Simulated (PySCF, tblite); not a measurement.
# HCl: changes of charge

Aim: compute the changes of charge of HCl (`Cl`).

Computed with tblite 0.8.0 and PySCF 2.14.0 and routines of our own; the level stands in each step. Atoms count from 0.

**Measured values to compare with.**

NIST CCCBDB values in ase.data.cccbdb_ip reports, for the gas of ClH: ionisation energy 12.74 eV (adiabatic).

The results are compared with them further down.

### Step 1. The system as given

2 atoms, charge 0, multiplicity 1; geometry from: start built from the parent or by distance geometry.

### Step 2. Relaxing the molecule with GFN2-xTB

What the job is given:

```
{"job": {"kind": "relax", "xc": "GFN2-xTB", "basis": "xTB"}, "charge": 0, "multiplicity": 1}
Cl     0.699100    -0.006100    -0.005300
H     -0.693600     0.008700    -0.023000
```

Launch:

```
$ OMP_NUM_THREADS=1 python redox_run.py task.json out
```

The driver reads the jobs from task.json and runs them one after another.

Standard output:

```text
step      E/eV     max force
  0    -137.37103    1.914
  1    -137.45633    1.166
  2    -137.48713    0.590
  3    -137.49383    0.102
  4    -137.49406    0.007
```

Relaxation path:

```csv
step,energy from step 0 (eV),largest force (eV/Å)
0,0.0000,1.9143
1,-0.0853,1.1662
2,-0.1161,0.5901
3,-0.1228,0.1020
4,-0.1230,0.0070
```

The bond:

```
  bond  before (Å)  after (Å)  change (Å)
Cl0–H1       1.393      1.277      -0.116
```

The final coordinates are the input of the step that follows.

### Step 3. Infrared spectrum with GFN2-xTB

What the job is given:

```
{"job": {"kind": "ir", "xc": "GFN2-xTB", "basis": "xTB"}, "charge": 0, "multiplicity": 1}
Cl     0.641342    -0.005505    -0.006017
H     -0.635828     0.008042    -0.022280
```

Standard output:

```text
mode    cm-1     km/mol
  1    2510.1    146.90
ZPE 15.014  H(298)-E 23.690  G(298)-E -31.949 kJ/mol  S 186.62 J/(mol K)
```

Which atoms move in the most intense modes:

```
cm⁻¹  km/mol    atoms
2510   146.9  H1 97 %
```

### Step 4. Geometry optimisation at PBE0-D3(BJ)/def2-SVP

What the job is given:

```
{"job": {"xc": "PBE0", "basis": "def2-SVP", "d3": "d3bj", "grid": 1, "kind": "geom"}, "charge": 0, "multiplicity": 1}
Cl     0.641342    -0.005505    -0.006017
H     -0.635828     0.008042    -0.022280
```

Standard output:

```text
step   0  E = -460.50235980  max force = 0.005127
step   1  E = -460.50238897  max force = 0.002364
step   2  E = -460.50239747  max force = 0.000051
optimisation converged
```

It took 0.62 s on 1 thread of Arm Neoverse V1, shared host.

The steps of the relaxation:

```csv
step,energy from step 0 (eV),largest force component (eV/Å)
0,0.0000,0.2636
1,-0.0008,0.1216
2,-0.0010,0.0026
```

The bond:

```
  bond  before (Å)  after (Å)  change (Å)
Cl0–H1       1.277      1.285      +0.008
```

The final coordinates are the input of the step that follows.

```
                         at the end point         value
  point group (found at 0.08 Å tolerance)         Cinfv
rotational constants (GHz, main isotopes)  312.3, 312.3
                        dipole moment (D)          1.38
```

### Step 5. Harmonic vibrations (HCl): PBE0-D3(BJ)/def2-SVP

What the job is given:

```
{"job": {"xc": "PBE0", "basis": "def2-SVP", "d3": "d3bj", "grid": 2, "kind": "hessian"}, "charge": 0, "multiplicity": 1}
Cl     0.645426    -0.005819    -0.005624
H     -0.639680     0.008375    -0.022660
```

Standard output:

```text
coarse grid: 2248 points
cycle   1  E = -460.4450392241  dE = -5.897e-02  |g| = 2.012e-01  |ddm| = 1.037e+00
cycle   2  E = -460.4502483656  dE = -5.209e-03  |g| = 1.668e-01  |ddm| = 4.398e-01
cycle   3  E = -460.4578288757  dE = -7.581e-03  |g| = 6.098e-03  |ddm| = 1.977e-01
cycle   4  E = -460.4578364372  dE = -7.562e-06  |g| = 2.047e-03  |ddm| = 6.008e-03
final grid: 17120 points
cycle   5  E = -460.5023884682  dE = -2.717e-06  |g| = 1.943e-03  |ddm| = 5.803e-03
cycle   6  E = -460.5023890568  dE = -5.887e-07  |g| = 1.209e-03  |ddm| = 3.399e-03
cycle   7  E = -460.5023894084  dE = -3.515e-07  |g| = 8.541e-06  |ddm| = 1.253e-03
cycle   8  E = -460.5023894084  dE = -1.643e-11  |g| = 2.543e-06  |ddm| = 1.323e-05
converged SCF energy = -460.5023894084

mode    cm-1
  1    3016.1
ZPE 18.040  H(298)-E 26.717  G(298)-E -28.953 kJ/mol  S 186.72 J/(mol K)
```

Wall time 0.92 s (1 thread of Arm Neoverse V1, shared host).

Zero-point energy 18.04 kJ/mol (xTB gave 15.01).

### Step 6. Single point (HCl): wB97X-D3(BJ)/ma-def2-TZVP

Geometry: PBE0-D3(BJ)/def2-SVP.

What the job is given:

```
{"job": {"kind": "sp", "xc": "wB97X", "basis": "ma-def2-TZVP", "d3": "d3bj", "grid": 2}, "charge": 0, "multiplicity": 1}
Cl     0.645426    -0.005819    -0.005624
H     -0.639680     0.008375    -0.022660
```

Standard output:

```text
coarse grid: 2248 points
cycle   1  E = -460.8126193384  dE = -8.666e-02  |g| = 2.190e-01  |ddm| = 7.511e-01
cycle   2  E = -460.8252695704  dE = -1.265e-02  |g| = 1.328e-01  |ddm| = 2.824e-01
cycle   3  E = -460.8292230344  dE = -3.953e-03  |g| = 1.387e-02  |ddm| = 9.043e-02
cycle   4  E = -460.8292708955  dE = -4.786e-05  |g| = 3.545e-03  |ddm| = 1.258e-02
cycle   5  E = -460.8292782003  dE = -7.305e-06  |g| = 7.920e-04  |ddm| = 6.446e-03
final grid: 17120 points
cycle   6  E = -460.8258568050  dE = -8.400e-06  |g| = 4.476e-03  |ddm| = 7.664e-03
cycle   7  E = -460.8258578184  dE = -1.013e-06  |g| = 2.140e-03  |ddm| = 2.934e-03
cycle   8  E = -460.8258582178  dE = -3.993e-07  |g| = 9.139e-05  |ddm| = 1.236e-03
cycle   9  E = -460.8258582198  dE = -1.988e-09  |g| = 2.148e-05  |ddm| = 7.949e-05
converged SCF energy = -460.8258582198
```

Wall time 0.29 s (1 thread of Arm Neoverse V1, shared host).

### Step 7. Single point (HCl+ (doublet)): wB97X-D3(BJ)/ma-def2-TZVP

Geometry: PBE0-D3(BJ)/def2-SVP, that of another charge or spin state.

What the job is given:

```
{"job": {"kind": "sp", "xc": "wB97X", "basis": "ma-def2-TZVP", "d3": "d3bj", "grid": 2}, "charge": 1, "multiplicity": 2}
Cl     0.645426    -0.005819    -0.005624
H     -0.639680     0.008375    -0.022660
```

Standard output:

```text
final grid: 17120 points
cycle   1  E = -460.3485123937  dE = -4.455e-02  |g| = 1.525e-01  |ddm| = 4.099e-01
cycle   2  E = -460.3533211570  dE = -4.809e-03  |g| = 7.250e-02  |ddm| = 1.678e-01
cycle   3  E = -460.3542560353  dE = -9.349e-04  |g| = 3.709e-03  |ddm| = 3.806e-02
cycle   4  E = -460.3542673103  dE = -1.127e-05  |g| = 1.204e-03  |ddm| = 4.160e-03
cycle   5  E = -460.3542685069  dE = -1.197e-06  |g| = 2.887e-04  |ddm| = 1.704e-03
cycle   6  E = -460.3542685751  dE = -6.820e-08  |g| = 8.242e-05  |ddm| = 3.146e-04
cycle   7  E = -460.3542685829  dE = -7.761e-09  |g| = 1.702e-05  |ddm| = 1.270e-04
converged SCF energy = -460.3542685829
```

Wall time 0.44 s (1 thread of Arm Neoverse V1, shared host).

### Step 8. Relaxing the molecule with GFN2-xTB

This step treats HCl+ (doublet), labelled `[ClH+]` (the label fixes atoms and charge, not where charge and spin sit).

What the job is given:

```
{"job": {"kind": "relax", "xc": "GFN2-xTB", "basis": "xTB"}, "charge": 1, "multiplicity": 2}
Cl     0.661700    -0.011900    -0.010900
H     -0.650400     0.017000    -0.045700
```

Standard output:

```text
step      E/eV     max force
  0    -120.71476    0.299
  1    -120.71670    0.155
  2    -120.71744    0.008
```

Along the way:

```csv
step,energy from step 0 (eV),largest force (eV/Å)
0,0.0000,0.2992
1,-0.0019,0.1551
2,-0.0027,0.0080
```

The bond:

```csv
bond,before (Å),after (Å),change (Å)
Cl0–H1,1.313,1.331,+0.018
```

The next job starts from the end point, and lists it.

### Step 9. Vibrational analysis with GFN2-xTB

What the job is given:

```
{"job": {"kind": "ir", "xc": "GFN2-xTB", "basis": "xTB"}, "charge": 1, "multiplicity": 2}
Cl     0.670511    -0.012132    -0.010671
H     -0.659251     0.017224    -0.045910
```

Standard output:

```text
mode    cm-1     km/mol
  1    2083.9     16.08
ZPE 12.464  H(298)-E 21.142  G(298)-E -38.137 kJ/mol  S 198.82 J/(mol K)
```

The strongest bands and the atoms that carry them (share of the mass-weighted mode):

```
cm⁻¹  km/mol    atoms
2084    16.1  H1 97 %
```

### Step 10. Relaxing the molecule at PBE0-D3(BJ)/def2-SVP

This step treats HCl+ (doublet), labelled `[ClH+]` (the label fixes atoms and charge, not where charge and spin sit).

What the job is given:

```
{"job": {"xc": "PBE0", "basis": "def2-SVP", "d3": "d3bj", "grid": 1, "kind": "geom"}, "charge": 1, "multiplicity": 2}
Cl     0.670511    -0.012132    -0.010671
H     -0.659251     0.017224    -0.045910
```

Standard output:

```text
step   0  E = -460.04043308  max force = 0.000766
step   1  E = -460.04043381  max force = 0.000380
step   2  E = -460.04043427  max force = 0.000009
optimisation converged
```

Wall time 0.6 s (1 thread of Arm Neoverse V1, shared host).

Along the way:

| step | energy from step 0 (eV) | largest force component (eV/Å) |
| --- | --- | --- |
| 0 | 0.0000 | 0.0394 |
| 1 | 0.0000 | 0.0195 |
| 2 | 0.0000 | 0.0005 |

The bond:

```csv
bond,before (Å),after (Å),change (Å)
Cl0–H1,1.331,1.329,-0.002
```

The next job starts from the end point, and lists it.

```
                         at the end point         value
  point group (found at 0.08 Å tolerance)         Cinfv
rotational constants (GHz, main isotopes)  292.1, 292.1
                                     ⟨S²⟩         0.753
```

### Step 11. Harmonic vibrations (HCl+ (doublet), [ClH+]): PBE0-D3(BJ)/def2-SVP

What the job is given:

```
{"job": {"xc": "PBE0", "basis": "def2-SVP", "d3": "d3bj", "grid": 2, "kind": "hessian"}, "charge": 1, "multiplicity": 2}
Cl     0.514740    -0.274597     0.296583
H     -0.503502     0.279687    -0.353165
```

Standard output:

```text
coarse grid: 2248 points
cycle   1  E = -459.9735466186  dE =  3.885e-01  |g| = 1.897e-01  |ddm| = 9.420e-01
cycle   2  E = -459.9924699862  dE = -1.892e-02  |g| = 8.394e-02  |ddm| = 3.837e-01
cycle   3  E = -459.9958223048  dE = -3.352e-03  |g| = 7.140e-03  |ddm| = 1.090e-01
cycle   4  E = -459.9958549431  dE = -3.264e-05  |g| = 1.500e-03  |ddm| = 8.955e-03
cycle   5  E = -459.9958566840  dE = -1.741e-06  |g| = 8.134e-04  |ddm| = 2.700e-03
final grid: 17120 points
cycle   6  E = -460.0404258028  dE = -2.035e-06  |g| = 4.179e-04  |ddm| = 2.817e-03
cycle   7  E = -460.0404258866  dE = -8.380e-08  |g| = 2.059e-04  |ddm| = 7.759e-04
cycle   8  E = -460.0404259096  dE = -2.295e-08  |g| = 2.290e-05  |ddm| = 2.070e-04
cycle   9  E = -460.0404259102  dE = -6.258e-10  |g| = 1.160e-05  |ddm| = 4.782e-05
cycle  10  E = -460.0404259103  dE = -1.295e-10  |g| = 3.279e-06  |ddm| = 1.944e-05
cycle  11  E = -460.0404259104  dE = -1.882e-11  |g| = 6.531e-07  |ddm| = 8.170e-06
converged SCF energy = -460.0404259104

mode    cm-1
  1    2688.3
ZPE 16.080  H(298)-E 24.756  G(298)-E -34.516 kJ/mol  S 198.80 J/(mol K)
```

It took 1.6 s on 1 thread of Arm Neoverse V1, shared host.

Zero-point energy 16.08 kJ/mol (xTB gave 12.46).

### Step 12. Single point (HCl): wB97X-D3(BJ)/ma-def2-TZVP

Geometry: PBE0-D3(BJ)/def2-SVP, that of another charge or spin state.

What the job is given:

```
{"job": {"kind": "sp", "xc": "wB97X", "basis": "ma-def2-TZVP", "d3": "d3bj", "grid": 2}, "charge": 0, "multiplicity": 1}
Cl     0.514740    -0.274597     0.296583
H     -0.503502     0.279687    -0.353165
```

Standard output:

```text
coarse grid: 2248 points
cycle   1  E = -460.8094624990  dE = -1.133e-01  |g| = 2.260e-01  |ddm| = 7.376e-01
cycle   2  E = -460.8230907540  dE = -1.363e-02  |g| = 1.410e-01  |ddm| = 2.929e-01
cycle   3  E = -460.8276114257  dE = -4.521e-03  |g| = 1.466e-02  |ddm| = 9.774e-02
cycle   4  E = -460.8276621437  dE = -5.072e-05  |g| = 3.708e-03  |ddm| = 1.239e-02
cycle   5  E = -460.8276701063  dE = -7.963e-06  |g| = 8.514e-04  |ddm| = 6.496e-03
final grid: 17120 points
cycle   6  E = -460.8243957206  dE = -8.331e-06  |g| = 4.345e-03  |ddm| = 7.528e-03
cycle   7  E = -460.8243966195  dE = -8.989e-07  |g| = 2.053e-03  |ddm| = 2.726e-03
cycle   8  E = -460.8243969901  dE = -3.706e-07  |g| = 1.075e-04  |ddm| = 1.197e-03
cycle   9  E = -460.8243969928  dE = -2.693e-09  |g| = 2.199e-05  |ddm| = 9.015e-05
converged SCF energy = -460.8243969928
```

Run time: 0.25 s. Hardware: 1 thread of Arm Neoverse V1, shared host.

### Step 13. Single point (HCl+ (doublet), [ClH+]): wB97X-D3(BJ)/ma-def2-TZVP

Geometry: PBE0-D3(BJ)/def2-SVP.

What the job is given:

```
{"job": {"kind": "sp", "xc": "wB97X", "basis": "ma-def2-TZVP", "d3": "d3bj", "grid": 2}, "charge": 1, "multiplicity": 2}
Cl     0.514740    -0.274597     0.296583
H     -0.503502     0.279687    -0.353165
```

Standard output:

```text
final grid: 17120 points
cycle   1  E = -460.3485632312  dE = -4.488e-02  |g| = 1.558e-01  |ddm| = 4.123e-01
cycle   2  E = -460.3536869497  dE = -5.124e-03  |g| = 7.549e-02  |ddm| = 1.744e-01
cycle   3  E = -460.3547494781  dE = -1.063e-03  |g| = 3.806e-03  |ddm| = 4.074e-02
cycle   4  E = -460.3547612837  dE = -1.181e-05  |g| = 1.253e-03  |ddm| = 4.204e-03
cycle   5  E = -460.3547626241  dE = -1.340e-06  |g| = 3.211e-04  |ddm| = 1.768e-03
cycle   6  E = -460.3547627193  dE = -9.515e-08  |g| = 1.019e-04  |ddm| = 3.671e-04
cycle   7  E = -460.3547627341  dE = -1.488e-08  |g| = 2.558e-05  |ddm| = 1.709e-04
cycle   8  E = -460.3547627355  dE = -1.362e-09  |g| = 5.558e-06  |ddm| = 5.312e-05
converged SCF energy = -460.3547627355
```

Run time: 0.47 s. Hardware: 1 thread of Arm Neoverse V1, shared host.

### Step 14. Single point (HCl): wB97X-D3(BJ)/ma-def2-TZVP in acetonitrile

Geometry: PBE0-D3(BJ)/def2-SVP.

What the job is given:

```
{"job": {"kind": "sp", "xc": "wB97X", "basis": "ma-def2-TZVP", "d3": "d3bj", "grid": 2, "solvent": "acetonitrile"}, "charge": 0, "multiplicity": 1}
Cl     0.645426    -0.005819    -0.005624
H     -0.639680     0.008375    -0.022660
```

Standard output:

```text
final grid: 17120 points
cycle   1  E = -460.8305639008  dE = -5.422e-04  |g| = 1.273e-02  |ddm| = 5.299e-02
cycle   2  E = -460.8306186917  dE = -5.479e-05  |g| = 5.721e-03  |ddm| = 1.928e-02
cycle   3  E = -460.8306267699  dE = -8.078e-06  |g| = 1.476e-03  |ddm| = 5.349e-03
cycle   4  E = -460.8306281377  dE = -1.368e-06  |g| = 3.311e-04  |ddm| = 3.570e-03
cycle   5  E = -460.8306281815  dE = -4.375e-08  |g| = 4.280e-05  |ddm| = 5.854e-04
cycle   6  E = -460.8306281825  dE = -1.011e-09  |g| = 8.879e-06  |ddm| = 8.088e-05
converged SCF energy = -460.8306281825
```

Wall time 0.26 s (1 thread of Arm Neoverse V1, shared host).

### Step 15. Single point (HCl+ (doublet), [ClH+]): wB97X-D3(BJ)/ma-def2-TZVP in acetonitrile

Geometry: PBE0-D3(BJ)/def2-SVP.

What the job is given:

```
{"job": {"kind": "sp", "xc": "wB97X", "basis": "ma-def2-TZVP", "d3": "d3bj", "grid": 2, "solvent": "acetonitrile"}, "charge": 1, "multiplicity": 2}
Cl     0.514740    -0.274597     0.296583
H     -0.503502     0.279687    -0.353165
```

Standard output:

```text
final grid: 17120 points
cycle   1  E = -460.4806762647  dE = -5.453e-04  |g| = 8.255e-03  |ddm| = 3.145e-02
cycle   2  E = -460.4807173326  dE = -4.107e-05  |g| = 2.867e-03  |ddm| = 9.784e-03
cycle   3  E = -460.4807213836  dE = -4.051e-06  |g| = 7.100e-04  |ddm| = 2.423e-03
cycle   4  E = -460.4807219215  dE = -5.379e-07  |g| = 1.354e-04  |ddm| = 1.307e-03
cycle   5  E = -460.4807219331  dE = -1.166e-08  |g| = 1.755e-05  |ddm| = 1.811e-04
cycle   6  E = -460.4807219335  dE = -3.588e-10  |g| = 3.308e-06  |ddm| = 3.019e-05
converged SCF energy = -460.4807219335
```

It took 0.41 s on 1 thread of Arm Neoverse V1, shared host.

### Step 16. Changes of charge: wB97X-D3(BJ)/ma-def2-TZVP

This step combines the energies above: geometries from PBE0-D3(BJ)/def2-SVP, zero-point and thermal terms from PBE0-D3(BJ)/def2-SVP.

What the job is given:

```
{"job": {"kind": "rx", "dirs": [1], "geom": {"xc": "PBE0", "basis": "def2-SVP", "d3": "d3bj", "grid": 1}, "hess": 1, "level": {"xc": "wB97X", "basis": "ma-def2-TZVP", "d3": "d3bj", "solvents": ["acetonitrile"]}}, "charge": 0, "multiplicity": 1}
Cl     0.645426    -0.005819    -0.005624
H     -0.639680     0.008375    -0.022660
```

Output (the driver's rows laid out field by field):

```text
ionisation and electron attachment, wB97X-D3(BJ)/ma-def2-TZVP // PBE0-D3(BJ)/def2-SVP

row 1
  change                  oxidation
  charge                  1
  multiplicity            2
  vertical_ev             12.8326
  vertical_s2             0.753
  formula                 ClH
  smiles                  [ClH+]
  kept                    yes
  pieces                  1
  point_group             Cinfv
  adiabatic_electronic_ev 12.8192
  adiabatic_ev            12.7988
  free_energy_ev          12.7615
  s2                      0.753
  bonds_moved             0 1 1.285 1.329
  spin_on                 0 Cl 1.02
  charge_moved            0 Cl 0.875; 1 H 0.125
  vertical_back_ev        12.7794
  relaxation_parent_ev    0.0398
  relaxation_ion_ev       0.0134
  reorganisation_ev       0.0532
  solution                solvent acetonitrile, absolute_potential_v 9.4638, solvation_parent_kj -12.52, solvation_ion_kj -330.71
```

It took 6.4 s on 1 thread of Arm Neoverse V1, shared host.

Energy taken up on oxidation, or given off on reduction (eV; adiabatic with zero-point energy):

| change | product | vertical | adiabatic | free energy | reorganisation | ⟨S²⟩ |
| --- | --- | --- | --- | --- | --- | --- |
| oxidation (multiplicity 2) | [ClH+] | 12.83 | 12.80 | 12.76 | 0.05 | 0.75 |

On oxidation to multiplicity 2 charge changes most on Cl0 (+0.88 e), H1 (+0.12 e); the spin sits on Cl0 (1.02); the bond Cl0–H1 goes from 1.285 to 1.329 Å; the absolute potential is 9.46 V in acetonitrile.

### Step 17. Results

| quantity | value |
| --- | --- |
| strongest single infrared mode (GFN2-xTB) | 2510 cm⁻¹, 147 km/mol |
| zero-point energy (GFN2-xTB) | 3.6 kcal/mol |
| point group | Cinfv |
| rotational constants (main isotopes) | 312.29, 312.29 GHz |
| ionisation energy (wB97X-D3(BJ)/ma-def2-TZVP) | vertical 12.83 eV, adiabatic 12.80 eV |

In words: The one mode is real. GFN2-xTB is a fitted tight-binding method: band positions and strengths are rough. Its intensities can rank the bands wrongly. With PBE0/def2-SVP, its start was all but relaxed already: 2 steps gained 1.0 meV. At wB97X-D3(BJ)/ma-def2-TZVP, relaxation with the zero-point term after oxidation moves the energy taken up from 12.83 eV (vertical) to 12.80 eV (adiabatic, with zero-point energy).

Measured adiabatic value: 12.74 eV (NIST CCCBDB values in ase.data.cccbdb_ip); the calculated adiabatic value at wB97X-D3(BJ)/ma-def2-TZVP, 12.80 eV, differs by +0.06 eV.
